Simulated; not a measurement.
# O₂ (quintet): one geometry, many settings

Aim: run O₂ (quintet) at one geometry under a spread of methods and options, and see what each costs and gives.

The runs use an electronic-structure code, Gaussian basis; the settings change from run to run.

14 further runs of the same task are left out: 5 that didn't finish, 9 set aside as unsound or not needed. Runs told in other sessions of the task aren't counted.

## (1) What is computed

The geometry is a PBE0/def2-TZVP stationary point (not a proven minimum) of the parent state, kept for this charge and spin.

2 atoms, charge 0, spin multiplicity 5.

Atoms are counted from 1 here; the program's logs count them from 0.

Bond lengths: O1–O2 1.193 Å.

## (2) CCSD(T) on ROHF/def2-SVPD

in.yaml reads:

```yaml
crystal:
  periodic: [false, false, false]
  atoms:
    - {symbol: O, position_ang: [0.000000, 0.000000, 0.000000]}
    - {symbol: O, position_ang: [0.000000, 0.000000, 1.192820]}
basis:
  gaussian: {orbitals: def2-SVPD}
magnetization: {spin_polarized: false, initial_magnetization: 4}
correlation: {method: ccsd_t, electrons: outside_noble_gas, diis_vectors: 1}
output: {forces: true}
```

Launch:

```sh
> dft run in.yaml --threads 1 --pin off --events-out ev --progress --plain --max-ram 2393MiB
```

The program printed:

```text
Functional definition: HF
  name "HF"
  cite "Fock, Z. Phys. 61, 126 (1930) doi:10.1007/BF01340294"
  parent pbe
  exchange = exact_x
  correlation = 0
446 factors; integrals over basis functions are off by at most 7.6e-4 eV
mean field evaluation 1: about -4049.2720 eV, gradient 3.1e1 eV
mean field evaluation 2: about -4049.2829 eV, gradient 3.1e1 eV
mean field evaluation 4: about -4052.4739 eV, gradient 1.5e0 eV
mean field evaluation 8: about -4052.5150 eV, gradient 4.5e-1 eV
mean field evaluation 16: about -4052.5238 eV, gradient 1.9e-3 eV
mean field evaluation 32: about -4052.5435 eV, gradient 8.3e-1 eV
mean field evaluation 64: about -4055.3770 eV, gradient 7.9e-1 eV
mean field evaluation 96: about -4052.5205 eV, gradient 2.6e-1 eV
mean field evaluation 128: about -4054.3109 eV, gradient 4.9e-1 eV
mean field evaluation 160: about -4054.5447 eV, gradient 3.4e-1 eV
mean field evaluation 192: about -4055.3640 eV, gradient 2.9e0 eV
mean field evaluation 224: about -4055.4611 eV, gradient 1.1e-1 eV
mean field evaluation 256: about -4055.4246 eV, gradient 1.3e0 eV
mean field evaluation 288: about -4052.4279 eV, gradient 3.3e0 eV
mean field evaluation 320: about -4055.3600 eV, gradient 1.7e-5 eV
mean field evaluation 352: about -4055.4613 eV, gradient 4.1e-2 eV
mean field evaluation 384: about -4054.5441 eV, gradient 3.0e-1 eV
mean field evaluation 416: about -4054.3124 eV, gradient 5.3e-2 eV
mean field evaluation 448: about -4052.7177 eV, gradient 9.3e-3 eV
mean field evaluation 480: about -4052.3973 eV, gradient 9.7e-4 eV
mean field evaluation 512: about -4052.5585 eV, gradient 2.7e-3 eV
mean field evaluation 544: about -4052.5526 eV, gradient 1.2e-1 eV
mean field evaluation 576: about -4055.3911 eV, gradient 1.7e-1 eV
mean field evaluation 608: about -4055.3600 eV, gradient 6.7e-4 eV
mean field evaluation 640: about -4054.3133 eV, gradient 2.0e-1 eV
mean field evaluation 672: about -4054.2166 eV, gradient 3.9e0 eV
mean field evaluation 704: about -4052.2432 eV, gradient 1.1e1 eV
mean field evaluation 736: about -4051.1634 eV, gradient 1.7e-1 eV
mean field evaluation 768: about -4049.3653 eV, gradient 1.5e-1 eV
mean field evaluation 800: about -4054.5050 eV, gradient 3.8e0 eV
mean field evaluation 832: about -4052.2624 eV, gradient 1.8e-1 eV
mean field evaluation 864: about -4052.2642 eV, gradient 1.1e-3 eV
mean field evaluation 896: about -4055.3600 eV, gradient 2.3e-3 eV
mean field evaluation 928: about -4054.5077 eV, gradient 3.2e0 eV
mean field evaluation 960: about -4052.7178 eV, gradient 1.0e-1 eV
mean field evaluation 992: about -4052.5105 eV, gradient 1.6e0 eV
mean field evaluation 1024: about -4052.3973 eV, gradient 6.7e-4 eV
mean field evaluation 1056: about -4055.3388 eV, gradient 2.2e0 eV
mean field evaluation 1088: about -4055.3919 eV, gradient 2.0e-3 eV
mean field evaluation 1120: about -4054.3125 eV, gradient 3.5e-3 eV
mean field evaluation 1152: about -4052.7178 eV, gradient 5.2e-2 eV
mean field evaluation 1184: about -4052.2633 eV, gradient 3.6e-4 eV
mean field evaluation 1216: about -4054.5453 eV, gradient 4.4e-6 eV
mean field evaluation 1248: about -4055.3600 eV, gradient 3.3e-4 eV
mean field evaluation 1280: about -4054.5453 eV, gradient 4.9e-4 eV
mean field evaluation 1312: about -4052.7626 eV, gradient 8.9e-1 eV
mean field evaluation 1344: about -4052.3973 eV, gradient 4.2e-4 eV
mean field evaluation 1376: about -4052.5238 eV, gradient 9.0e-5 eV
mean field evaluation 1408: about -4055.3600 eV, gradient 1.4e-2 eV
mean field evaluation 1440: about -4054.5453 eV, gradient 1.1e-2 eV
mean field evaluation 1472: about -4052.7493 eV, gradient 4.5e0 eV
mean field evaluation 1504: about -4052.3625 eV, gradient 2.5e0 eV
mean field evaluation 1536: about -4051.2895 eV, gradient 7.6e-1 eV
a density is far from that of the atoms, so the factors are made again for it
461 factors; integrals over basis functions are off by at most 6.2e-4 eV
mean field evaluation 1568: about -4055.4616 eV, gradient 1.4e-6 eV
mean field evaluation 1600: about -4052.5436 eV, gradient 8.3e-1 eV
mean field evaluation 1632: about -4052.5238 eV, gradient 1.5e-4 eV
mean field evaluation 1664: about -4055.3601 eV, gradient 2.7e-6 eV
mean field evaluation 1696: about -4054.6815 eV, gradient 1.2e1 eV
mean field evaluation 1728: about -4055.0664 eV, gradient 2.0e0 eV
mean field evaluation 1760: about -4054.9056 eV, gradient 2.0e0 eV
mean field evaluation 1792: about -4055.4608 eV, gradient 1.6e-1 eV
mean field evaluation 1824: about -4052.4280 eV, gradient 3.3e0 eV
mean field evaluation 1856: about -4055.3601 eV, gradient 1.7e-5 eV
mean field evaluation 1888: about -4055.4615 eV, gradient 2.1e-2 eV
mean field evaluation 1920: about -4054.5452 eV, gradient 4.9e-2 eV
mean field evaluation 1952: about -4054.3125 eV, gradient 1.2e-2 eV
mean field evaluation 1984: about -4052.7177 eV, gradient 5.9e-3 eV
mean field evaluation 2016: about -4052.3801 eV, gradient 7.1e-1 eV
mean field evaluation 2048: about -4052.5586 eV, gradient 8.4e-3 eV
mean field evaluation 2080: about -4052.5481 eV, gradient 2.0e-1 eV
mean field evaluation 2112: about -4055.3879 eV, gradient 3.1e-1 eV
mean field evaluation 2144: about -4055.3601 eV, gradient 4.5e-3 eV
mean field evaluation 2176: about -4054.5453 eV, gradient 2.5e-4 eV
mean field evaluation 2208: about -4054.4791 eV, gradient 1.2e1 eV
mean field evaluation 2240: about -4052.3979 eV, gradient 1.4e-1 eV
mean field evaluation 2272: about -4052.2666 eV, gradient 2.7e-1 eV
mean field evaluation 2304: about -4049.0982 eV, gradient 1.1e1 eV
mean field evaluation 2336: about -4055.3919 eV, gradient 5.0e-3 eV
mean field evaluation 2368: about -4054.3125 eV, gradient 3.4e-3 eV
mean field evaluation 2400: about -4052.2651 eV, gradient 4.0e0 eV
mean field evaluation 2432: about -4049.6843 eV, gradient 3.6e0 eV
mean field evaluation 2464: about -4055.3543 eV, gradient 8.9e-1 eV
mean field evaluation 2496: about -4054.3125 eV, gradient 1.0e-3 eV
mean field evaluation 2528: about -4052.7115 eV, gradient 3.1e-1 eV
mean field evaluation 2560: about -4052.5238 eV, gradient 8.1e-5 eV
mean field evaluation 2592: about -4052.2642 eV, gradient 2.5e-2 eV
mean field evaluation 2624: about -4055.3388 eV, gradient 2.2e0 eV
mean field evaluation 2656: about -4055.3919 eV, gradient 2.0e-3 eV
mean field evaluation 2688: about -4054.3125 eV, gradient 3.5e-3 eV
mean field evaluation 2720: about -4052.7178 eV, gradient 5.2e-2 eV
mean field evaluation 2752: about -4052.3973 eV, gradient 1.7e-3 eV
mean field evaluation 2784: about -4052.2636 eV, gradient 3.6e-1 eV
mean field evaluation 2816: about -4055.3530 eV, gradient 1.2e0 eV
mean field evaluation 2848: about -4055.3919 eV, gradient 2.3e-3 eV
mean field evaluation 2880: about -4052.8384 eV, gradient 1.2e0 eV
mean field evaluation 2912: about -4052.3976 eV, gradient 9.1e-2 eV
mean field evaluation 2944: about -4052.3973 eV, gradient 5.2e-4 eV
mean field evaluation 2976: about -4052.5238 eV, gradient 2.5e-3 eV
mean field evaluation 3008: about -4055.3600 eV, gradient 5.1e-2 eV
mean field evaluation 3040: about -4054.5453 eV, gradient 7.9e-2 eV
mean field evaluation 3072: about -4052.3973 eV, gradient 1.4e-2 eV
mean field evaluation 3104: about -4052.2641 eV, gradient 8.1e-2 eV
mean field evaluation 3136: about -4052.2633 eV, gradient 3.6e-4 eV
mean field evaluation 3168: about -4054.2981 eV, gradient 1.2e-1 eV
mean field -4055.46156469 eV, -149.0354636117 hartree, gradient 1.4e-6 eV, S^2 6.000000; 28 other end points of the search recorded, 0 dependent functions left out
mean field evaluation 3200: about -4055.9409 eV, gradient 6.7e-2 eV
mean field evaluation 3232: about -4055.9746 eV, gradient 1.2e-4 eV
mean field evaluation 3264: about -4055.9746 eV, gradient 1.9e-3 eV
mean field evaluation 3296: about -4055.8658 eV, gradient 1.5e-2 eV
mean field evaluation 3328: about -4055.9404 eV, gradient 3.5e-2 eV
mean field evaluation 3360: about -4055.9746 eV, gradient 2.5e-2 eV
determinant -4055.46156469 eV, -149.0354636117 hartree, with singles and doubles -4064.08104458 eV, -149.3522236553 hartree
determinant -4055.39194483 eV, -149.0329051293 hartree, with singles and doubles -4064.13819260 eV, -149.3543238061 hartree
determinant -4055.36006539 eV, -149.0317335812 hartree, with singles and doubles -4064.01566861 eV, -149.3498211328 hartree
determinant -4054.54530664 eV, -149.0017917495 hartree, with singles and doubles -4063.06325961 eV, -149.3148207473 hartree
determinant -4054.31251989 eV, -148.9932369943 hartree, with singles and doubles -4062.79549923 eV, -149.3049807349 hartree
determinant -4052.71768596 eV, -148.9346279284 hartree, with singles and doubles -4061.19847979 eV, -149.2462913532 hartree
determinant -4052.55856297 eV, -148.9287802663 hartree, with singles and doubles -4062.70965624 eV, -149.3018260632 hartree
determinant -4052.52379735 eV, -148.9275026532 hartree, with singles and doubles -4062.78221377 eV, -149.3044925034 hartree
determinant -4052.39731268 eV, -148.9228544276 hartree, with singles and doubles -4060.83966949 eV, -149.2331053176 hartree
determinant -4052.26418515 eV, -148.9179620810 hartree, with singles and doubles -4060.69768368 eV, -149.2278874356 hartree
determinant -4052.26334478 eV, -148.9179311980 hartree, with singles and doubles -4062.52609503 eV, -149.2950803131 hartree
determinant -4055.46156469 eV, -149.0354636117 hartree, with singles and doubles -4064.11818200 eV, -149.3535884302 hartree
determinant -4055.39194483 eV, -149.0329051293 hartree, with singles and doubles -4064.13856980 eV, -149.3543376681 hartree
determinant -4055.36006539 eV, -149.0317335812 hartree, with singles and doubles -4064.01588710 eV, -149.3498291620 hartree
2 core orbitals not correlated: weight in the atoms' cores, before any rotation towards them, 1.000 or more for the frozen orbitals, at most 0.000 for the correlated occupied ones
reference -4055.39194483 eV, -149.0329051293 hartree; 8, 4 occupied and 36, 40 virtual orbitals, 461 factors
second order -7.92279651 eV of doubles, -0.36195647 eV of singles
cycle   1  -8.74662020 eV  change    4.8e-6 eV  update   2.5e-6
cycle   2  -8.74661856 eV  change    1.6e-6 eV  update   1.4e-6
perturbative correction -0.21938512 eV, -0.0080622546 hartree
the calculation of the forces begins
Total energy: -4064.35794852 eV, -149.3623996873 hartree
Atom 0 at     0.000000     0.000000     0.000000 Å, force    -0.000000    -0.000000   -27.172663 eV/Å
Atom 1 at     0.000000     0.000000     1.192820 Å, force    -0.000000     0.000000    27.172663 eV/Å
Dipole moment:    -0.000000     0.000000     0.000000 e Å
```

Wall time 19 s (1 thread of Arm Neoverse V1, shared host).

From the report: correlation -8.9660 eV; T1 0.021; largest double amplitude 0.05.

## (3) NEVPT2(12,9)/6-31G

in.yaml reads:

```yaml
crystal:
  periodic: [false, false, false]
  atoms:
    - {symbol: O, position_ang: [0.000000, 0.000000, 0.000000]}
    - {symbol: O, position_ang: [0.000000, 0.000000, 1.192820]}
basis:
  gaussian: {orbitals: 6-31G, fitting: {mean_field: def2-universal-jkfit}, point_charges: [{charge: 1.00, position_ang: [2.925, 0.353, -0.500]}]}
magnetization: {spin_polarized: false, initial_magnetization: 4}
correlation: {method: sc_nevpt2, electrons: all, active_space: {window: {electrons: 12, orbitals: 9}, states: [{multiplicity: 5, weights: [0.5, 0.5]}, {multiplicity: 7, weights: [1]}], root: 0}}
```

The command is unchanged.

The program printed:

```text
Functional definition: HF
  name "HF"
  cite "Fock, Z. Phys. 61, 126 (1930) doi:10.1007/BF01340294"
  parent pbe
  exchange = exact_x
  correlation = 0
154 factors; integrals over basis functions are off by at most 3.9e-3 eV
mean field evaluation 1: about -4053.7489 eV, gradient 1.4e1 eV
mean field evaluation 2: about -4055.0031 eV, gradient 8.5e0 eV
mean field evaluation 4: about -4055.6602 eV, gradient 3.0e0 eV
mean field evaluation 8: about -4056.4168 eV, gradient 9.3e-1 eV
mean field evaluation 16: about -4056.4255 eV, gradient 3.7e-3 eV
mean field evaluation 32: about -4056.4469 eV, gradient 3.0e0 eV
mean field -4056.55282751 eV, -149.0755667808 hartree, gradient 1.6e-6 eV, S^2 6.000000; 6 other end points of the search recorded, 0 dependent functions left out
reference -4056.55282751 eV, -149.0755667808 hartree; 10, 6 occupied and 8, 12 virtual orbitals, 154 factors
state -4057.54041219 eV, -149.1118598485 hartree
state -4057.06414222 eV, -149.0943572496 hartree
state -4057.54041219 eV, -149.1118598485 hartree; corrected -4060.39505497 eV, -149.2167660357 hartree
state -4057.06414222 eV, -149.0943572496 hartree; corrected -4060.24701925 eV, -149.2113258233 hartree
state -4028.08199377 eV, -148.0292829391 hartree
state -4028.08199377 eV, -148.0292829391 hartree; corrected -4030.42697854 eV, -148.1154595398 hartree
Total energy: -4060.39505497 eV, -149.2167660357 hartree
```

Run time: 2.3 s. Hardware: 1 thread of Arm Neoverse V1, shared host.

From the report: 1,134 determinants; active occupations (of the averaged states) 2.00, 2.00, 1.96, 1.28, 1.25, 1.01, 1.01, 1.00, 0.51.

## (4) CCSD(T) on ROHF/STO-3G

in.yaml reads:

```yaml
crystal:
  periodic: [false, false, false]
  atoms:
    - {symbol: O, position_ang: [0.000000, 0.000000, 0.000000]}
    - {symbol: O, position_ang: [0.000000, 0.000000, 1.192820]}
basis:
  gaussian: {orbitals: STO-3G}
magnetization: {spin_polarized: false, initial_magnetization: 4}
hamiltonian: {pseudopotentials: {relativity: none}}
correlation: {method: ccsd_t, electrons: outside_noble_gas, diis_vectors: 1}
scf: {omitted_lower_state_checks: [cluster_reference]}
output: {forces: true}
```

Launched as before.

The program printed:

```text
Functional definition: HF
  name "HF"
  cite "Fock, Z. Phys. 61, 126 (1930) doi:10.1007/BF01340294"
  parent pbe
  exchange = exact_x
  correlation = 0
these checks for a lower state are left out or cut short: cluster_reference
141 factors; integrals over basis functions are off by at most 8.3e-6 eV
mean field evaluation 1: about -4002.9282 eV, gradient 1.2e0 eV
mean field evaluation 2: about -4003.2671 eV, gradient 1.3e0 eV
mean field evaluation 4: about -4003.2802 eV, gradient 2.1e-4 eV
mean field evaluation 8: about -4003.2795 eV, gradient 2.2e-6 eV
mean field -4003.28017815 eV, -147.1178330261 hartree, gradient 2.2e-6 eV, S^2 6.000000; 2 other end points of the search recorded, 0 dependent functions left out
2 core orbitals not correlated: weight in the atoms' cores, before any rotation towards them, 1.000 or more for the frozen orbitals, at most 0.000 for the correlated occupied ones
reference -4003.28017815 eV, -147.1178330261 hartree; 8, 4 occupied and 0, 4 virtual orbitals, 141 factors
second order -0.29958025 eV of doubles, -0.00000000 eV of singles
cycle   1  -0.42394501 eV  change   -1.3e-1 eV  update   2.9e-2
cycle   2  -0.51553851 eV  change   -9.2e-2 eV  update   1.3e-2
cycle   3  -0.51571792 eV  change   -1.8e-4 eV  update   9.2e-4
cycle   4  -0.51569928 eV  change    1.9e-5 eV  update   3.8e-4
cycle   5  -0.51565206 eV  change    4.7e-5 eV  update   9.7e-5
cycle   6  -0.51560811 eV  change    4.4e-5 eV  update   5.8e-5
cycle   7  -0.51561107 eV  change   -3.0e-6 eV  update   9.1e-6
cycle   8  -0.51561218 eV  change   -1.1e-6 eV  update   3.3e-6
cycle   9  -0.51561185 eV  change    3.3e-7 eV  update   1.1e-6
cycle  10  -0.51561131 eV  change    5.4e-7 eV  update   7.2e-7
perturbative correction -0.00019119 eV, -0.0000070262 hartree
WARN: these amplitudes may be one of several solutions (largest doubles amplitude 0.11, level shift 0.11 eV)
the calculation of the forces begins
Total energy: -4003.79598065 eV, -147.1367884186 hartree
Atom 0 at     0.000000     0.000000     0.000000 Å, force     0.000000     0.000000   -63.949666 eV/Å
Atom 1 at     0.000000     0.000000     1.192820 Å, force     0.000000     0.000000    63.949666 eV/Å
Dipole moment:     0.000000     0.000000     0.000000 e Å
Checks for a lower state left out: cluster_reference
```

Run time: 0.15 s. Hardware: 1 thread of Arm Neoverse V1, shared host.

From the report: correlation -0.5158 eV; T1 0.002; largest double amplitude 0.11. The report flags that the cluster equations may have other roots.

## (5) NEVPT4(SD)(12,8)/cc-pVDZ

in.yaml reads:

```yaml
crystal:
  periodic: [false, false, false]
  atoms:
    - {symbol: O, position_ang: [0.000000, 0.000000, 0.000000]}
    - {symbol: O, position_ang: [0.000000, 0.000000, 1.192820]}
basis:
  gaussian: {orbitals: cc-pVDZ, fitting: {mean_field: def2-universal-jkfit}}
magnetization: {spin_polarized: false, initial_magnetization: 4}
correlation: {method: fic_nevpt4_sd, electrons: outside_noble_gas, active_space: {window: {electrons: 12, orbitals: 8}}}
```

Launched as before.

The program printed:

```text
Functional definition: HF
  name "HF"
  cite "Fock, Z. Phys. 61, 126 (1930) doi:10.1007/BF01340294"
  parent pbe
  exchange = exact_x
  correlation = 0
154 factors; integrals over basis functions are off by at most 9.0e-2 eV
mean field evaluation 1: about -4054.9159 eV, gradient 1.3e1 eV
mean field evaluation 2: about -4055.7039 eV, gradient 7.7e0 eV
mean field evaluation 4: about -4055.8470 eV, gradient 2.9e-1 eV
mean field evaluation 8: about -4056.0868 eV, gradient 1.8e0 eV
mean field evaluation 16: about -4057.8787 eV, gradient 8.3e0 eV
mean field evaluation 32: about -4057.6251 eV, gradient 1.3e1 eV
mean field -4058.22377972 eV, -149.1369731418 hartree, gradient 1.2e-6 eV, S^2 6.000000; 8 other end points of the search recorded, 0 dependent functions left out
reference -4058.22377972 eV, -149.1369731418 hartree; 10, 6 occupied and 18, 22 virtual orbitals, 154 factors
state -4058.66022783 eV, -149.1530123140 hartree
state -4058.66022783 eV, -149.1530123140 hartree; corrected -4066.18834485 eV, -149.4296655119 hartree
Total energy: -4066.18834485 eV, -149.4296655119 hartree
```

It took 0.87 s on 1 thread of Arm Neoverse V1, shared host.

From the report: 8 determinants; active occupations 2.00, 2.00, 1.99, 1.99, 1.01, 1.01, 1.00, 1.00.

## (6) BCCD on ROHF/cc-pVDZ

in.yaml reads:

```yaml
crystal:
  periodic: [false, false, false]
  atoms:
    - {symbol: O, position_ang: [0.000000, 0.000000, 0.000000]}
    - {symbol: O, position_ang: [0.000000, 0.000000, 1.192820]}
basis:
  gaussian: {orbitals: cc-pVDZ}
magnetization: {spin_polarized: false, initial_magnetization: 4}
correlation: {method: bccd, electrons: valence}
accuracy: high
```

The command is unchanged.

The program printed:

```text
Functional definition: HF
  name "HF"
  cite "Fock, Z. Phys. 61, 126 (1930) doi:10.1007/BF01340294"
  parent pbe
  exchange = exact_x
  correlation = 0
501 factors; integrals over basis functions are off by at most 2.1e-9 eV
mean field evaluation 1: about -4054.9141 eV, gradient 1.3e1 eV
mean field evaluation 2: about -4054.9197 eV, gradient 1.3e1 eV
mean field evaluation 4: about -4055.8347 eV, gradient 1.5e0 eV
mean field evaluation 8: about -4055.8513 eV, gradient 5.6e-4 eV
mean field evaluation 16: about -4055.8513 eV, gradient 4.9e-5 eV
mean field evaluation 32: about -4055.8533 eV, gradient 1.9e-1 eV
mean field evaluation 64: about -4055.8513 eV, gradient 3.9e-4 eV
mean field evaluation 96: about -4058.2280 eV, gradient 8.3e-9 eV
mean field evaluation 128: about -4058.2280 eV, gradient 5.7e-4 eV
mean field -4058.22804599 eV, -149.1371299244 hartree, gradient 8.1e-9 eV, S^2 6.000000; 9 other end points of the search recorded, 0 dependent functions left out
mean field evaluation 160: about -4056.8352 eV, gradient 1.6e0 eV
determinant -4058.22804599 eV, -149.1371299244 hartree, with singles and doubles -4066.14852397 eV, -149.4282021213 hartree
determinant -4055.85130623 eV, -149.0497863492 hartree, with singles and doubles -4065.08205475 eV, -149.3890101003 hartree
2 core orbitals not correlated: weight in the atoms' cores, before any rotation towards them, 1.000 or more for the frozen orbitals, at most 0.000 for the correlated occupied ones
reference -4058.22804599 eV, -149.1371299244 hartree; 8, 4 occupied and 18, 22 virtual orbitals, 501 factors
second order -7.10548874 eV of doubles, -0.30546637 eV of singles
cycle   1  -7.92567161 eV  change   -5.2e-3 eV  update   2.2e-3
cycle   2  -7.92467191 eV  change    1.0e-3 eV  update   6.1e-4
cycle   3  -7.92415429 eV  change    5.2e-4 eV  update   2.3e-4
cycle   4  -7.92409950 eV  change    5.5e-5 eV  update   3.5e-5
cycle   5  -7.92408243 eV  change    1.7e-5 eV  update   8.3e-6
cycle   6  -7.92407918 eV  change    3.3e-6 eV  update   2.4e-6
cycle   7  -7.92407878 eV  change    3.9e-7 eV  update   7.2e-7
cycle   8  -7.92407866 eV  change    1.2e-7 eV  update   2.5e-7
cycle   9  -7.92407883 eV  change   -1.7e-7 eV  update   7.6e-8
cycle  10  -7.92407888 eV  change   -4.7e-8 eV  update   2.4e-8
cycle  11  -7.92407887 eV  change    7.1e-9 eV  update   1.0e-8
cycle  12  -7.92407853 eV  change    3.4e-7 eV  update   4.1e-8
cycle  13  -7.92407852 eV  change    1.5e-8 eV  update   1.0e-8
cycle  14  -7.92407851 eV  change    6.9e-9 eV  update   2.3e-9
cycle  15  -7.92407851 eV  change   2.2e-10 eV  update  6.6e-10
Total energy: -4066.15212450 eV, -149.4283344385 hartree
```

It took 1.2 s on 1 thread of Arm Neoverse V1, shared host.

From the report: correlation -7.9241 eV; largest double amplitude 0.06.

[end of part 1 of 2]
